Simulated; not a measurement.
# AlPH (doublet): PBE, BLYP, r2SCAN, B97M-V, PBE0, B3LYP, wB97M-V over vertical spin and charge gaps, def2-QZVPP

How well do these functionals follow the top wave-function level for AlPH (doublet) over vertical spin and charge gaps?

Program: an electronic-structure code, Gaussian basis. Level of theory: def2-QZVPP, all electrons in the functionals. These are calculated values, not measurements.

Plan: PBE, BLYP, r2SCAN, B97M-V, PBE0, B3LYP, wB97M-V, at charge 0, doublet; charge 0, quartet; charge 1, singlet; charge 1, triplet.

2 further runs of the same task are left out: 2 set aside as unsound or not needed.

**1. The geometry**

The geometry is a PBE0/def2-TZVP stationary point (not a proven minimum).

3 atoms, charge 0, spin multiplicity 2.

Atoms are counted from 1 here; the program's logs count them from 0.

Bond lengths: Al1–P2 2.144 Å, Al1–H3 1.581 Å. Angles: P2–Al1–H3 180.0°.

No dispersion term is added; B97M-V, wB97M-V hold VV10 nonlocal correlation. B3LYP takes the VWN-RPA correlation.

The geometry shown and the zero of energy belong to the point charge 0, doublet. The yardstick, UCCSD(T), and other wave-function levels (R restricted, U unrestricted, valence and pair active spaces) come from earlier runs.

**2. PBE, charge 0, doublet**

in.yaml reads:

```yaml
crystal:
  periodic: [false, false, false]
  atoms:
    - {symbol: Al, position_ang: [0.000000, 0.000000, 0.187600]}
    - {symbol: P, position_ang: [0.000000, 0.000000, -1.956600]}
    - {symbol: H, position_ang: [0.000000, 0.000000, 1.769000]}
basis:
  gaussian: {orbitals: "def2-QZVPP.json"}
magnetization: {spin_polarized: true, initial_magnetization: 1}
hamiltonian: {xc: {name: PBE}}
output: {orbitals: {seedname: orbitals}}
```

Started as:

```console
$ dft run in.yaml --threads 2 --pin off --events-out ev --progress --plain --max-ram 24576MiB --backend cuda --devices 0, --max-vram 18GiB
```

Log, cut to the lines that bear on the results:

```text
Functional definition: PBE
  name "PBE"
  cite "Perdew, Burke & Ernzerhof, Phys. Rev. Lett. 77, 3865 (1996) doi:10.1103/PhysRevLett.77.3865"
  parent pbe
[...]
754 factors; their error is unknown
[...]
mean field -15892.82617776 eV, -584.0505894881 hartree, gradient 3.8e-5 eV, S^2 0.755623; 1 other end points of the search recorded, 0 dependent functions left out
reference -15892.82621973 eV, -584.0505910305 hartree; 15, 14 occupied and 155, 156 virtual orbitals, 754 factors
Total energy: -15892.82621973 eV, -584.0505910305 hartree
```

Wall time 7 s (1 × H100 (card shared with other runs) with 2 threads of AMD EPYC 7R13, shared host); peak host memory 0.78 GiB.

From the report: ⟨S²⟩ of the determinant 0.756 (pure doublet: 0.75).

**3. PBE, charge 0, quartet**

in.yaml: that of step 2 with these lines changed.

```diff
@@ -8,3 +8,3 @@
   gaussian: {orbitals: "def2-QZVPP.json"}
-magnetization: {spin_polarized: true, initial_magnetization: 1}
+magnetization: {spin_polarized: true, initial_magnetization: 3}
 hamiltonian: {xc: {name: PBE}}
```

The command is unchanged.

Log, cut to the lines that bear on the results:

```text
Functional definition: PBE
  name "PBE"
  cite "Perdew, Burke & Ernzerhof, Phys. Rev. Lett. 77, 3865 (1996) doi:10.1103/PhysRevLett.77.3865"
  parent pbe
[...]
754 factors; their error is unknown
[...]
mean field -15890.33897457 eV, -583.9591864569 hartree, gradient 1.1e-5 eV, S^2 3.762302; 11 other end points of the search recorded, 0 dependent functions left out
reference -15890.33902103 eV, -583.9591881642 hartree; 16, 13 occupied and 154, 157 virtual orbitals, 754 factors
Total energy: -15890.33902103 eV, -583.9591881642 hartree
```

It took 14 s on 1 × H100 (card shared with other runs) with 2 threads of AMD EPYC 7R13, shared host; peak host memory 0.79 GiB.

From the report: ⟨S²⟩ of the determinant 3.762 (pure quartet: 3.75).

From charge 0, doublet: +240.0 kJ/mol.

**4. PBE, charge 1, singlet**

in.yaml: that of step 3 with these lines changed.

```diff
@@ -8,3 +8,4 @@
   gaussian: {orbitals: "def2-QZVPP.json"}
-magnetization: {spin_polarized: true, initial_magnetization: 3}
+total_charge: 1
+magnetization: {spin_polarized: true, initial_magnetization: 0}
 hamiltonian: {xc: {name: PBE}}
```

The command is unchanged.

Log, cut to the lines that bear on the results:

```text
Functional definition: PBE
  name "PBE"
  cite "Perdew, Burke & Ernzerhof, Phys. Rev. Lett. 77, 3865 (1996) doi:10.1103/PhysRevLett.77.3865"
  parent pbe
[...]
754 factors; their error is unknown
[...]
mean field -15884.58074530 eV, -583.7475754341 hartree, gradient 2.2e-5 eV, S^2 1.009485; 10 other end points of the search recorded, 0 dependent functions left out
reference -15884.58078413 eV, -583.7475768611 hartree; 14, 14 occupied and 156, 156 virtual orbitals, 754 factors
Total energy: -15884.58078413 eV, -583.7475768611 hartree
```

It took 8.5 s on 1 × H100 (card shared with other runs) with 2 threads of AMD EPYC 7R13, shared host; peak host memory 0.8 GiB.

From the report: ⟨S²⟩ of the determinant 1.009 (pure singlet: 0.00). The determinant is far from a pure spin state, so its energy mixes those of several spin states (harmless only where they are near-degenerate, as at dissociation).

From charge 0, doublet: +795.6 kJ/mol.

**5. PBE, charge 1, triplet**

in.yaml: that of step 4 with these lines changed.

```diff
@@ -9,3 +9,3 @@
 total_charge: 1
-magnetization: {spin_polarized: true, initial_magnetization: 0}
+magnetization: {spin_polarized: true, initial_magnetization: 2}
 hamiltonian: {xc: {name: PBE}}
```

Launched as before.

Log, cut to the lines that bear on the results:

```text
Functional definition: PBE
  name "PBE"
  cite "Perdew, Burke & Ernzerhof, Phys. Rev. Lett. 77, 3865 (1996) doi:10.1103/PhysRevLett.77.3865"
  parent pbe
[...]
754 factors; their error is unknown
[...]
mean field -15884.86930252 eV, -583.7581797166 hartree, gradient 2.2e-5 eV, S^2 2.005591; 0 other end points of the search recorded, 0 dependent functions left out
reference -15884.86934297 eV, -583.7581812029 hartree; 15, 13 occupied and 155, 157 virtual orbitals, 754 factors
Total energy: -15884.86934297 eV, -583.7581812029 hartree
```

It took 8.5 s on 1 × H100 (card shared with other runs) with 2 threads of AMD EPYC 7R13, shared host; peak host memory 0.79 GiB.

From the report: ⟨S²⟩ of the determinant 2.006 (pure triplet: 2.00).

From charge 0, doublet: +767.7 kJ/mol.

**6. BLYP, charge 0, doublet**

in.yaml reads:

```yaml
crystal:
  periodic: [false, false, false]
  atoms:
    - {symbol: Al, position_ang: [0.000000, 0.000000, 0.187600]}
    - {symbol: P, position_ang: [0.000000, 0.000000, -1.956600]}
    - {symbol: H, position_ang: [0.000000, 0.000000, 1.769000]}
basis:
  gaussian: {orbitals: "def2-QZVPP.json"}
magnetization: {spin_polarized: true, initial_magnetization: 1}
hamiltonian: {xc: {name: BLYP}}
```

The command is unchanged.

Log, cut to the lines that bear on the results:

```text
Functional definition: BLYP
  name "BLYP"
  cite "Becke, Phys. Rev. A 38, 3098 (1988) doi:10.1103/PhysRevA.38.3098"
  cite "Lee, Yang & Parr, Phys. Rev. B 37, 785 (1988) doi:10.1103/PhysRevB.37.785"
[...]
754 factors; their error is unknown
[...]
mean field -15901.11214011 eV, -584.3550929880 hartree, gradient 3.1e-5 eV, S^2 0.754233; 1 other end points of the search recorded, 0 dependent functions left out
reference -15901.11242244 eV, -584.3551033635 hartree; 15, 14 occupied and 155, 156 virtual orbitals, 754 factors
Total energy: -15901.11242244 eV, -584.3551033635 hartree
```

Wall time 7.5 s (1 × H100 (card shared with other runs) with 2 threads of AMD EPYC 7R13, shared host); peak host memory 0.78 GiB.

From the report: ⟨S²⟩ of the determinant 0.754 (pure doublet: 0.75).

**7. BLYP, charge 0, quartet**

in.yaml: that of step 6 with these lines changed.

```diff
@@ -8,3 +8,3 @@
   gaussian: {orbitals: "def2-QZVPP.json"}
-magnetization: {spin_polarized: true, initial_magnetization: 1}
+magnetization: {spin_polarized: true, initial_magnetization: 3}
 hamiltonian: {xc: {name: BLYP}}
```

Same command.

Log, cut to the lines that bear on the results:

```text
Functional definition: BLYP
  name "BLYP"
  cite "Becke, Phys. Rev. A 38, 3098 (1988) doi:10.1103/PhysRevA.38.3098"
  cite "Lee, Yang & Parr, Phys. Rev. B 37, 785 (1988) doi:10.1103/PhysRevB.37.785"
[...]
754 factors; their error is unknown
[...]
mean field -15898.47144961 eV, -584.2580494021 hartree, gradient 1.4e-5 eV, S^2 3.758415; 13 other end points of the search recorded, 0 dependent functions left out
reference -15898.47173176 eV, -584.2580597709 hartree; 16, 13 occupied and 154, 157 virtual orbitals, 754 factors
Total energy: -15898.47173176 eV, -584.2580597709 hartree
```

Run time: 14 s. Hardware: 1 × H100 (card shared with other runs) with 2 threads of AMD EPYC 7R13, shared host; peak host memory 0.81 GiB.

From the report: ⟨S²⟩ of the determinant 3.758 (pure quartet: 3.75).

From charge 0, doublet: +254.8 kJ/mol.

**8. BLYP, charge 1, singlet**

in.yaml: that of step 7 with these lines changed.

```diff
@@ -8,3 +8,4 @@
   gaussian: {orbitals: "def2-QZVPP.json"}
-magnetization: {spin_polarized: true, initial_magnetization: 3}
+total_charge: 1
+magnetization: {spin_polarized: true, initial_magnetization: 0}
 hamiltonian: {xc: {name: BLYP}}
```

Same command.

Log, cut to the lines that bear on the results:

```text
Functional definition: BLYP
  name "BLYP"
  cite "Becke, Phys. Rev. A 38, 3098 (1988) doi:10.1103/PhysRevA.38.3098"
  cite "Lee, Yang & Parr, Phys. Rev. B 37, 785 (1988) doi:10.1103/PhysRevB.37.785"
[...]
754 factors; their error is unknown
[...]
mean field -15893.03670278 eV, -584.0583261400 hartree, gradient 5.7e-6 eV, S^2 1.007245; 13 other end points of the search recorded, 0 dependent functions left out
reference -15893.03698338 eV, -584.0583364517 hartree; 14, 14 occupied and 156, 156 virtual orbitals, 754 factors
Total energy: -15893.03698338 eV, -584.0583364517 hartree
```

Wall time 8 s (1 × H100 (card shared with other runs) with 2 threads of AMD EPYC 7R13, shared host); peak host memory 0.8 GiB.

From the report: ⟨S²⟩ of the determinant 1.007 (pure singlet: 0.00). The determinant is far from a pure spin state, so its energy mixes those of several spin states (harmless only where they are near-degenerate, as at dissociation).

From charge 0, doublet: +779.2 kJ/mol.

**9. BLYP, charge 1, triplet**

in.yaml: that of step 8 with these lines changed.

```diff
@@ -9,3 +9,3 @@
 total_charge: 1
-magnetization: {spin_polarized: true, initial_magnetization: 0}
+magnetization: {spin_polarized: true, initial_magnetization: 2}
 hamiltonian: {xc: {name: BLYP}}
```

Launched as before.

Log, cut to the lines that bear on the results:

```text
Functional definition: BLYP
  name "BLYP"
  cite "Becke, Phys. Rev. A 38, 3098 (1988) doi:10.1103/PhysRevA.38.3098"
  cite "Lee, Yang & Parr, Phys. Rev. B 37, 785 (1988) doi:10.1103/PhysRevB.37.785"
[...]
754 factors; their error is unknown
[...]
mean field -15893.26031757 eV, -584.0665438320 hartree, gradient 6.0e-6 eV, S^2 2.003992; 0 other end points of the search recorded, 0 dependent functions left out
reference -15893.26060005 eV, -584.0665542128 hartree; 15, 13 occupied and 155, 157 virtual orbitals, 754 factors
Total energy: -15893.26060005 eV, -584.0665542128 hartree
```

Run time: 7.5 s. Hardware: 1 × H100 (card shared with other runs) with 2 threads of AMD EPYC 7R13, shared host; peak host memory 0.78 GiB.

From the report: ⟨S²⟩ of the determinant 2.004 (pure triplet: 2.00).

From charge 0, doublet: +757.6 kJ/mol.

**10. r2SCAN, charge 0, doublet**

in.yaml: that of step 9 with these lines changed.

```diff
@@ -8,4 +8,3 @@
   gaussian: {orbitals: "def2-QZVPP.json"}
-total_charge: 1
-magnetization: {spin_polarized: true, initial_magnetization: 2}
-hamiltonian: {xc: {name: BLYP}}
+magnetization: {spin_polarized: true, initial_magnetization: 1}
+hamiltonian: {xc: {name: r2SCAN}}
```

Same command.

Log, cut to the lines that bear on the results:

```text
Functional definition: r2SCAN
  name "r2SCAN"
  cite "Furness, Kaplan, Ning, Perdew & Sun, J. Phys. Chem. Lett. 11, 8208 (2020) doi:10.1021/acs.jpclett.0c02405"
  cite "Furness, Kaplan, Ning, Perdew & Sun, J. Phys. Chem. Lett. 11, 9248 (2020) doi:10.1021/acs.jpclett.0c03077"
  parent r2scan
[...]
754 factors; their error is unknown
[...]
mean field -15899.30226813 eV, -584.2885814197 hartree, gradient 2.4e-5 eV, S^2 0.761432; 3 other end points of the search recorded, 0 dependent functions left out
reference -15899.30228785 eV, -584.2885821443 hartree; 15, 14 occupied and 155, 156 virtual orbitals, 754 factors
Total energy: -15899.30228785 eV, -584.2885821443 hartree
```

Run time: 9 s. Hardware: 1 × H100 (card shared with other runs) with 2 threads of AMD EPYC 7R13, shared host; peak host memory 0.81 GiB.

From the report: ⟨S²⟩ of the determinant 0.761 (pure doublet: 0.75).

**11. r2SCAN, charge 0, quartet**

in.yaml: that of step 10 with these lines changed.

```diff
@@ -8,3 +8,3 @@
   gaussian: {orbitals: "def2-QZVPP.json"}
-magnetization: {spin_polarized: true, initial_magnetization: 1}
+magnetization: {spin_polarized: true, initial_magnetization: 3}
 hamiltonian: {xc: {name: r2SCAN}}
```

The command is unchanged.

Log, cut to the lines that bear on the results:

```text
Functional definition: r2SCAN
  name "r2SCAN"
  cite "Furness, Kaplan, Ning, Perdew & Sun, J. Phys. Chem. Lett. 11, 8208 (2020) doi:10.1021/acs.jpclett.0c02405"
  cite "Furness, Kaplan, Ning, Perdew & Sun, J. Phys. Chem. Lett. 11, 9248 (2020) doi:10.1021/acs.jpclett.0c03077"
  parent r2scan
[...]
754 factors; their error is unknown
[...]
mean field -15896.89757022 eV, -584.2002104014 hartree, gradient 5.7e-6 eV, S^2 3.776184; 8 other end points of the search recorded, 0 dependent functions left out
reference -15896.89759278 eV, -584.2002112306 hartree; 16, 13 occupied and 154, 157 virtual orbitals, 754 factors
Total energy: -15896.89759278 eV, -584.2002112306 hartree
```

It took 11 s on 1 × H100 (card shared with other runs) with 2 threads of AMD EPYC 7R13, shared host; peak host memory 0.82 GiB.

From the report: ⟨S²⟩ of the determinant 3.776 (pure quartet: 3.75).

From charge 0, doublet: +232.0 kJ/mol.

**12. r2SCAN, charge 1, singlet**

in.yaml: that of step 11 with these lines changed.

```diff
@@ -8,3 +8,4 @@
   gaussian: {orbitals: "def2-QZVPP.json"}
-magnetization: {spin_polarized: true, initial_magnetization: 3}
+total_charge: 1
+magnetization: {spin_polarized: true, initial_magnetization: 0}
 hamiltonian: {xc: {name: r2SCAN}}
```

Launched as before.

Log, cut to the lines that bear on the results:

```text
Functional definition: r2SCAN
  name "r2SCAN"
  cite "Furness, Kaplan, Ning, Perdew & Sun, J. Phys. Chem. Lett. 11, 8208 (2020) doi:10.1021/acs.jpclett.0c02405"
  cite "Furness, Kaplan, Ning, Perdew & Sun, J. Phys. Chem. Lett. 11, 9248 (2020) doi:10.1021/acs.jpclett.0c03077"
  parent r2scan
[...]
754 factors; their error is unknown
[...]
mean field -15891.14390326 eV, -583.9887670404 hartree, gradient 1.6e-5 eV, S^2 1.019662; 7 other end points of the search recorded, 0 dependent functions left out
reference -15891.14391759 eV, -583.9887675671 hartree; 14, 14 occupied and 156, 156 virtual orbitals, 754 factors
Total energy: -15891.14391759 eV, -583.9887675671 hartree
```

Wall time 11 s (1 × H100 (card shared with other runs) with 2 threads of AMD EPYC 7R13, shared host); peak host memory 0.82 GiB.

From the report: ⟨S²⟩ of the determinant 1.020 (pure singlet: 0.00). The determinant is far from a pure spin state, so its energy mixes those of several spin states (harmless only where they are near-degenerate, as at dissociation).

From charge 0, doublet: +787.2 kJ/mol.

**13. r2SCAN, charge 1, triplet**

in.yaml: that of step 12 with these lines changed.

```diff
@@ -9,3 +9,3 @@
 total_charge: 1
-magnetization: {spin_polarized: true, initial_magnetization: 0}
+magnetization: {spin_polarized: true, initial_magnetization: 2}
 hamiltonian: {xc: {name: r2SCAN}}
```

Same command.

Log, cut to the lines that bear on the results:

```text
Functional definition: r2SCAN
  name "r2SCAN"
  cite "Furness, Kaplan, Ning, Perdew & Sun, J. Phys. Chem. Lett. 11, 8208 (2020) doi:10.1021/acs.jpclett.0c02405"
  cite "Furness, Kaplan, Ning, Perdew & Sun, J. Phys. Chem. Lett. 11, 9248 (2020) doi:10.1021/acs.jpclett.0c03077"
  parent r2scan
[...]
754 factors; their error is unknown
[...]
mean field -15891.36204278 eV, -583.9967835201 hartree, gradient 2.9e-5 eV, S^2 2.010818; 0 other end points of the search recorded, 0 dependent functions left out
reference -15891.36205735 eV, -583.9967840554 hartree; 15, 13 occupied and 155, 157 virtual orbitals, 754 factors
Total energy: -15891.36205735 eV, -583.9967840554 hartree
```

It took 8.5 s on 1 × H100 (card shared with other runs) with 2 threads of AMD EPYC 7R13, shared host; peak host memory 0.81 GiB.

From the report: ⟨S²⟩ of the determinant 2.011 (pure triplet: 2.00).

From charge 0, doublet: +766.1 kJ/mol.

**14. B97M-V, charge 0, doublet**

in.yaml: that of step 13 with these lines changed.

```diff
@@ -8,4 +8,3 @@
   gaussian: {orbitals: "def2-QZVPP.json"}
-total_charge: 1
-magnetization: {spin_polarized: true, initial_magnetization: 2}
-hamiltonian: {xc: {name: r2SCAN}}
+magnetization: {spin_polarized: true, initial_magnetization: 1}
+hamiltonian: {xc: {name: B97M-V}}
```

Launched as before.

Log, cut to the lines that bear on the results:

```text
Functional definition: B97M-V
  name "B97M-V"
  cite "Mardirossian & Head-Gordon, J. Chem. Phys. 142, 074111 (2015) doi:10.1063/1.4907719"
  cite "Becke, J. Chem. Phys. 107, 8554 (1997) doi:10.1063/1.475007"
  cite "Vydrov & Van Voorhis, J. Chem. Phys. 133, 244103 (2010) doi:10.1063/1.3521275"
  # Of w^i u^j: cxij and so on, Table III.
[...]
  gx(w, u) = cx00 + cx01*u + cx02*u^2 + (cx10 + cx11*u)*w
[...]
  gos(w, u) = cos00 + cos01*u + cos03*u^3 + cos10*w + cos32*w^3*u^2
[...]
      + integral(e_c_pw_mod_opposite_spin*gos(b97_w_opposite, b97_u_opposite)) + vv10(b, c)
754 factors; their error is unknown
[...]
mean field -15896.91367025 eV, -584.2008020665 hartree, gradient 6.4e-5 eV, S^2 0.756830; 1 other end points of the search recorded, 0 dependent functions left out
reference -15896.91373188 eV, -584.2008043314 hartree; 15, 14 occupied and 155, 156 virtual orbitals, 754 factors
Total energy: -15896.91373188 eV, -584.2008043314 hartree
```

Run time: 12 s. Hardware: 1 × H100 (card shared with other runs) with 2 threads of AMD EPYC 7R13, shared host; peak host memory 0.86 GiB.

From the report: ⟨S²⟩ of the determinant 0.757 (pure doublet: 0.75).

**15. B97M-V, charge 0, quartet**

in.yaml: that of step 14 with these lines changed.

```diff
@@ -8,3 +8,3 @@
   gaussian: {orbitals: "def2-QZVPP.json"}
-magnetization: {spin_polarized: true, initial_magnetization: 1}
+magnetization: {spin_polarized: true, initial_magnetization: 3}
 hamiltonian: {xc: {name: B97M-V}}
```

Same command.

Log, cut to the lines that bear on the results:

```text
Functional definition: B97M-V
  name "B97M-V"
  cite "Mardirossian & Head-Gordon, J. Chem. Phys. 142, 074111 (2015) doi:10.1063/1.4907719"
  cite "Becke, J. Chem. Phys. 107, 8554 (1997) doi:10.1063/1.475007"
  cite "Vydrov & Van Voorhis, J. Chem. Phys. 133, 244103 (2010) doi:10.1063/1.3521275"
  # Of w^i u^j: cxij and so on, Table III.
[...]
  gx(w, u) = cx00 + cx01*u + cx02*u^2 + (cx10 + cx11*u)*w
[...]
  gos(w, u) = cos00 + cos01*u + cos03*u^3 + cos10*w + cos32*w^3*u^2
[...]
      + integral(e_c_pw_mod_opposite_spin*gos(b97_w_opposite, b97_u_opposite)) + vv10(b, c)
754 factors; their error is unknown
[...]
mean field -15894.29306115 eV, -584.1044964585 hartree, gradient 8.4e-6 eV, S^2 3.764283; 7 other end points of the search recorded, 0 dependent functions left out
reference -15894.29312679 eV, -584.1044988708 hartree; 16, 13 occupied and 154, 157 virtual orbitals, 754 factors
Total energy: -15894.29312679 eV, -584.1044988708 hartree
```

It took 20 s on 1 × H100 (card shared with other runs) with 2 threads of AMD EPYC 7R13, shared host; peak host memory 0.87 GiB.

From the report: ⟨S²⟩ of the determinant 3.764 (pure quartet: 3.75).

From charge 0, doublet: +252.8 kJ/mol.

**16. B97M-V, charge 1, singlet**

in.yaml: that of step 15 with these lines changed.

```diff
@@ -8,3 +8,4 @@
   gaussian: {orbitals: "def2-QZVPP.json"}
-magnetization: {spin_polarized: true, initial_magnetization: 3}
+total_charge: 1
+magnetization: {spin_polarized: true, initial_magnetization: 0}
 hamiltonian: {xc: {name: B97M-V}}
```

The command is unchanged.

Log, cut to the lines that bear on the results:

```text
Functional definition: B97M-V
  name "B97M-V"
  cite "Mardirossian & Head-Gordon, J. Chem. Phys. 142, 074111 (2015) doi:10.1063/1.4907719"
  cite "Becke, J. Chem. Phys. 107, 8554 (1997) doi:10.1063/1.475007"
  cite "Vydrov & Van Voorhis, J. Chem. Phys. 133, 244103 (2010) doi:10.1063/1.3521275"
  # Of w^i u^j: cxij and so on, Table III.
[...]
  gx(w, u) = cx00 + cx01*u + cx02*u^2 + (cx10 + cx11*u)*w
[...]
  gos(w, u) = cos00 + cos01*u + cos03*u^3 + cos10*w + cos32*w^3*u^2
[...]
      + integral(e_c_pw_mod_opposite_spin*gos(b97_w_opposite, b97_u_opposite)) + vv10(b, c)
754 factors; their error is unknown
[...]
mean field -15888.58923771 eV, -583.8948848133 hartree, gradient 2.1e-5 eV, S^2 1.009034; 11 other end points of the search recorded, 0 dependent functions left out
reference -15888.58929280 eV, -583.8948868379 hartree; 14, 14 occupied and 156, 156 virtual orbitals, 754 factors
Total energy: -15888.58929280 eV, -583.8948868379 hartree
```

It took 13 s on 1 × H100 (card shared with other runs) with 2 threads of AMD EPYC 7R13, shared host; peak host memory 0.86 GiB.

From the report: ⟨S²⟩ of the determinant 1.009 (pure singlet: 0.00). The determinant is far from a pure spin state, so its energy mixes those of several spin states (harmless only where they are near-degenerate, as at dissociation).

From charge 0, doublet: +803.2 kJ/mol.

[end of part 1 of 2]
